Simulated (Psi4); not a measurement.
**PBE/def2-TZVP run of CH4O (methanol)**

What is the energy change on altering one bond length of CH4O (methanol) at PBE/def2-TZVP? 

The calculation is run with Psi4 1.11.

1 further run of the same task is left out (set aside as unsound or not needed).

**What was measured.**

From NIST CCCBDB, for the gas: dipole moment 1.7 D.

The runs below are set against these values where they give the same quantity.

### 1 The molecule

CH4O has 6 atoms, charge 0, and is taken as a singlet. SMILES: `CO`. The coordinates come from a PBE0-D4/def2-TZVP relaxation.

Bond lengths: C1–O2 1.409 Å, C1–H3 1.090 Å, C1–H4 1.097 Å, C1–H5 1.097 Å, O2–H6 0.959 Å. Angles: C1–O2–H6 108.5°, O2–C1–H3 107.0°, O2–C1–H4 112.4°, O2–C1–H5 112.4°, H3–C1–H4 108.1°, H3–C1–H5 108.1°, H4–C1–H5 108.6°.

### 2 Energy and forces at PBE/def2-TZVP

File ch4o.json:

```json
{
 "schema_name": "qcschema_input",
 "schema_version": 1,
 "molecule": {
  "schema_name": "qcschema_molecule",
  "schema_version": 2,
  "symbols": ["C", "O", "H", "H", "H", "H"],
  "geometry": [-0.16705179, -0.3919292, -0.52099749, -0.31180481, 0.59809832, 1.94660688, -1.63404618, -1.83001078, -0.68200216, 1.66069132, -1.29181678, -0.90555676, -0.51532831, 1.04766416, -1.97174024, 0.96772875, 1.86799427, 2.13368977],
  "molecular_charge": 0,
  "molecular_multiplicity": 1,
  "fix_symmetry": "c1"
 },
 "driver": "gradient",
 "model": {
  "method": "pbe",
  "basis": "def2-TZVP"
 },
 "keywords": {
  "reference": "rks",
  "puream": true,
  "e_convergence": 1e-09,
  "d_convergence": 1e-08,
  "scf_type": "pk",
  "dft_radial_points": 99,
  "dft_spherical_points": 590,
  "scf_properties": ["QUADRUPOLE", "MAYER_INDICES", "MULLIKEN_CHARGES"]
 }
}
```

Run with:

```sh
$ psi4 --qcschema ch4o.json -n 1 --memory 1600MB
```

stdout:

```text
[...]
  Running in c1 symmetry.
[...]
  Nuclear repulsion =   40.458002640286594
[...]
  Multiplicity = 1
[...]
  Nalpha       = 9
  Nbeta        = 9
[...]
    Number of basis functions: 86
[...]
   @RKS iter   1:  -115.32387539379353   -1.37319e-01   9.70819e-03 ADIIS/DIIS
[...]
   @RKS iter  10:  -115.62919833473026   -1.25056e-11   9.28719e-09 DIIS
[...]
    Orbital Energies [Eh]
    ---------------------
    Doubly Occupied:
       1A    -18.745884     2A     -9.917808     3A     -0.935533
       4A     -0.617236     5A     -0.459683     6A     -0.389315
       7A     -0.379330     8A     -0.289282     9A     -0.226179
[...]
  @RKS Final Energy:  -115.62919833473026
   => Energetics <=
    Nuclear Repulsion Energy =             40.4580026402865940
    One-Electron Energy =                -237.2751203355913390
    Two-Electron Energy =                  96.5595409110896838
    DFT Exchange-Correlation Energy =     -15.3716215505151972
    Empirical Dispersion Energy =           0.0000000000000000
    VV10 Nonlocal Energy =                  0.0000000000000000
    Total Energy =                       -115.6291983347302619
[...]
 Multipole Moments:
 ------------------------------------------------------------------------------------
     Multipole            Electronic (a.u.)      Nuclear  (a.u.)        Total (a.u.)
 ------------------------------------------------------------------------------------
 L = 1.  Multiply by 2.5417464519 to convert [e a0] to [Debye]
 Dipole X            :         -0.2088705            0.6406786            0.4318081
 Dipole Y            :          0.6040618           -0.3895885            0.2144733
 Dipole Z            :          1.7505969           -2.1569239           -0.4063270
 Magnitude           :                                                    0.6305225
 L = 2.  Multiply by 1.3450342976 to convert [e a0^2] to [Debye ang]
 Quadrupole XX       :        -16.6612715            7.0921657           -9.5691058
 Quadrupole XY       :         -0.2820350            1.3732467            1.0912117
[...]
  Mulliken Charges: (a.u.)
   Center  Symbol    Alpha    Beta     Spin     Total
       1     C     3.10004  3.10004  0.00000 -0.20009
       2     O     4.21398  4.21398  0.00000 -0.42796
       3     H     0.43787  0.43787  0.00000  0.12427
       4     H     0.44786  0.44786  0.00000  0.10428
       5     H     0.44787  0.44787  0.00000  0.10426
       6     H     0.35238  0.35238  0.00000  0.29524
   Total alpha =  9.00000, Total beta =  9.00000, Total charge =  0.00000
  Mayer Bond Indices:
[...]
  -Total Gradient:
     Atom            X                  Y                   Z
    ------   -----------------  -----------------  -----------------
       1       -0.000950396728     0.000807620376     0.003694340277
       2        0.009090042256     0.004193340905    -0.009314204887
       3        0.003536859917     0.003496339756     0.000476216276
       4       -0.004581310258     0.002616574732     0.001719756802
       5        0.000886622485    -0.003263212582     0.004403315678
       6       -0.007981623684    -0.007850632271    -0.000979764701
[...]
```

The result, in JSON:

```text
{
 "driver": "gradient",
 "model": {
  "method": "pbe",
  "basis": "def2-TZVP"
 },
 "success": true,
 "return_result": [-0.0009503967282354434, 0.0008076203759251888, 0.003694340277470967, 0.00909004225609325, 0.004193340904614096, -0.009314204887109073, 0.0035368599173085102, 0.003496339756241862, 0.0004762162759294631, -0.004581310258485183, 0.002616574732472357, 0.0017197568024801546, 0.0008866224849295654, -0.003263212581716135, 0.0044033156779028915, -0.007981623683951916, -0.007850632270698099, -0.0009797647007171104],
 "properties": {
  "calcinfo_nbasis": 86,
  "calcinfo_nmo": 86,
  "calcinfo_nalpha": 9,
  "calcinfo_nbeta": 9,
  "calcinfo_natom": 6,
  "nuclear_repulsion_energy": 40.458002640286594,
  "return_energy": -115.62919833473026,
  "return_gradient": [-0.0009503967282354434, 0.0008076203759251888, 0.003694340277470967, 0.00909004225609325, 0.004193340904614096, -0.009314204887109073, 0.0035368599173085102, 0.003496339756241862, 0.0004762162759294631, -0.004581310258485183, 0.002616574732472357, 0.0017197568024801546, 0.0008866224849295654, -0.003263212581716135, 0.0044033156779028915, -0.007981623683951916, -0.007850632270698099, -0.0009797647007171104],
  "scf_one_electron_energy": -237.27512033559134,
  "scf_two_electron_energy": 96.55954091108968,
  "scf_xc_energy": -15.371621550515197,
  "scf_dipole_moment": [0.43180810462320773, 0.21447327654610016, -0.40632697041201515],
  "scf_total_energy": -115.62919833473026,
  "scf_total_gradient": [-0.0009503967282354434, 0.0008076203759251888, 0.003694340277470967, 0.00909004225609325, 0.004193340904614096, -0.009314204887109073, 0.0035368599173085102, 0.003496339756241862, 0.0004762162759294631, -0.004581310258485183, 0.002616574732472357, 0.0017197568024801546, 0.0008866224849295654, -0.003263212581716135, 0.0044033156779028915, -0.007981623683951916, -0.007850632270698099, -0.0009797647007171104],
  "scf_iterations": 10
 }
}
```

Run time: 35 s. Hardware: 1 thread of Intel Xeon Platinum 8259CL at 2.50GHz (Skylake/Cascade Lake), shared host; peak memory 0.72 GiB.

### 3 The distorted shape, same level

File job.in:

```
memory 1600 MB

molecule geom {
  0 1
  C
  O 1 1.409061
  H 1 1.090423 2 107.04901
  H 1 1.097112 3 108.07198 2 121.29757
  H 1 1.097119 3 108.07886 4 117.4041
  H 2 1.2468 1 108.52951 3 179.8684
  symmetry c1
  no_reorient
  no_com
}

set globals {
  basis                def2-TZVP
  reference            rks
  puream               true
  e_convergence        1e-09
  d_convergence        1e-08
  scf_type             pk
  dft_radial_points    99
  dft_spherical_points 590
}

e_tot = gradient("pbe")
```

Run with:

```sh
$ psi4 -i job.in -o job.out -n 1
```

job.out:

```text
[...]
  Running in c1 symmetry.
[...]
  Nuclear repulsion =   39.232302295224123
[...]
  Multiplicity = 1
[...]
  Nalpha       = 9
  Nbeta        = 9
[...]
    Number of basis functions: 86
[...]
   @RKS iter   1:  -115.25467579981490   -1.64794e-01   9.84499e-03 DIIS/ADIIS
[...]
   @RKS iter  11:  -115.59177765049537   -1.62004e-12   3.32606e-09 DIIS
[...]
    Orbital Energies [Eh]
    ---------------------
    Doubly Occupied:
       1A    -18.763703     2A     -9.916240     3A     -0.902140
       4A     -0.598469     5A     -0.433674     6A     -0.386453
       7A     -0.373920     8A     -0.283929     9A     -0.218977
[...]
  @RKS Final Energy:  -115.59177765049537
   => Energetics <=
    Nuclear Repulsion Energy =             39.2323022952241232
    One-Electron Energy =                -234.9853632400113099
    Two-Electron Energy =                  95.4287571470724743
    DFT Exchange-Correlation Energy =     -15.2674738527806610
    Empirical Dispersion Energy =           0.0000000000000000
    VV10 Nonlocal Energy =                  0.0000000000000000
    Total Energy =                       -115.5917776504953736
[...]
 Multipole Moments:
 ------------------------------------------------------------------------------------
     Multipole            Electronic (a.u.)      Nuclear  (a.u.)        Total (a.u.)
 ------------------------------------------------------------------------------------
 L = 1.  Multiply by 2.5417464519 to convert [e a0] to [Debye]
 Dipole X            :          0.0007424           -0.0022545           -0.0015121
 Dipole Y            :          0.3446914           -0.9080044           -0.5633131
 Dipole Z            :          1.7844522           -2.1036259           -0.3191736
 Magnitude           :                                                    0.6474533
[...]
  -Total Gradient:
     Atom            X                  Y                   Z
    ------   -----------------  -----------------  -----------------
       1        0.000016459873     0.009378945341     0.002543977038
       2        0.000234882625     0.092839853133    -0.045918822135
       3       -0.000007337818    -0.006674223811    -0.000377769651
       4        0.004056682446     0.001686912741     0.003622913277
       5       -0.004060344030     0.001698326370     0.003622966099
       6       -0.000240342236    -0.098930973236     0.036508609765
[...]
```

Wall time 45 s (1 thread of Intel Xeon Platinum 8259CL at 2.50GHz (Skylake/Cascade Lake), shared host); peak memory 0.73 GiB.

### 4 What came out

Level: PBE/def2-TZVP.

| quantity | value |
| --- | --- |
| first shape: total energy | -115.62920 Eh |
| first shape: dipole moment | 1.60 D |
| first shape: HOMO energy | -6.15 eV |
| first shape: LUMO energy | 0.22 eV |
| first shape: HOMO–LUMO gap | 6.38 eV |
| first shape: largest force on an atom | 0.703 eV/Å |
| distorted shape: total energy | -115.59178 Eh |
| distorted shape: dipole moment | 1.65 D |
| distorted shape: HOMO energy | -5.96 eV |
| distorted shape: LUMO energy | -1.52 eV |
| distorted shape: HOMO–LUMO gap | 4.44 eV |
| distorted shape: largest force on an atom | 5.423 eV/Å |
| energy change with the O2–H6 bond stretched from 0.959 to 1.247 Å | 1.018 eV |

With the O2–H6 bond stretched from 0.959 to 1.247 Å the energy rises by 1.02 eV (98 kJ/mol). The first shape isn't relaxed at this level, so the change isn't measured from a minimum. The largest force (first shape) is 0.70 eV/Å: the shape isn't a stationary point for this species at this level. Experiment gives 1.70 D for the dipole moment (NIST CCCBDB), so the computed value is 0.10 D (6 %) too low.
